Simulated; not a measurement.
MgS (rock salt, Fm-3m) is relaxed with the unnamed program at the PBE level (PAW). What lattice parameters of the conventional cell result?

a = 5.230 Å.

Is it a metal or does it have a gap at this level?

A gap of 2.76 eV, indirect.

Measured, for comparison: a (Å) 5.188 [static lattice; 0 K; as given in Tamar Goldzak, Xiao Wang, Hong-Zhou Ye et al., The Journal of Chemical Physics (2022), arXiv:2208.04865] against 5.230. The calculation is for a static lattice.

The PBE relaxation kept the symmetry of its start.

Potentials: the later of the program's two PAW sets.
